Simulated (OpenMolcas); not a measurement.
# HF/ANO-L-VTZP run of S2O (Disulfur monoxide)

We compute the energy of S2O (Disulfur monoxide). 

The calculation is run with OpenMolcas 26.06.

8 further runs of the same task are left out: 8 set aside as unsound or not needed.

**Measured values to compare with.**

From NIST CCCBDB, for the gas: dipole moment 1.47 D.

How close the calculation comes is told below.

**1. The system as given**

The species is S2O (3 atoms), meant as a singlet with charge 0. SMILES: `O=S=S`. The shape is that of a PBE0-D4/def2-TZVP optimisation.

Bond lengths: O1–S2 1.453 Å, S2–S3 1.880 Å. Angles: O1–S2–S3 117.8°.

**2. A single-point energy at HF/ANO-L-VTZP**

The input, job.input:

```
&GATEWAY
COORD
3
bohr
O      0.85345701     2.27526805     0.93195623
S      0.99989189    -0.38835762     0.28145581
S     -1.85333000    -1.88691043    -1.21341204
BASIS=ANO-L-VTZP
GROUP=NoSym
&SEWARD
&SCF
THRESHOLDS=1e-11 1e-08 1e-08 1e-07
PRORBITALS=1 1
```

The run is started by

```console
$ export MOLCAS_MEM=1860
$ pymolcas job.input > job.log
```

The log of the run:

```text
--- Start Module: gateway ---
[...]
--- Stop Module: gateway /rc=_RC_ALL_IS_WELL_ ---
--- Start Module: seward ---
[...]
      Basis functions           98
--- Stop Module: seward /rc=_RC_ALL_IS_WELL_ ---
[...]
--- Start Module: scf ---
[...]
       Convergence after  18 Iterations
[...]
::    Total SCF energy                               -869.9493695891
[...]
      Total spin, S                                     0.0000000000
[...]
      Total electronic charge=   40.000000
      Total            charge=   -0.000000
[...]
      Dipole Moment (debye):
      Origin of the operator (angstrom)=   -0.0903   -0.2406   -0.0986
                   X=  4.6715E-01               Y= -1.7227E+00               Z= -2.7748E-01           Total=  1.8063E+00
      Quadrupole Moment (debye*angstrom):
[...]
--- Stop Module: scf /rc=_RC_ALL_IS_WELL_ ---
[...]
```

It took 16 s on 1 thread of Arm Neoverse V2, shared host; peak memory 0.55 GiB.

**3. What came out**

Level: HF/ANO-L-VTZP.

| quantity | value |
| --- | --- |
| total energy | -869.94937 Eh |
| dipole moment | 1.81 D |
| HOMO energy | -11.08 eV |
| LUMO energy | -0.73 eV |
| HOMO–LUMO gap | 10.35 eV |

In words: Experiment gives 1.47 D for the dipole moment (NIST CCCBDB), so the computed value is 0.34 D (23 %) too high.
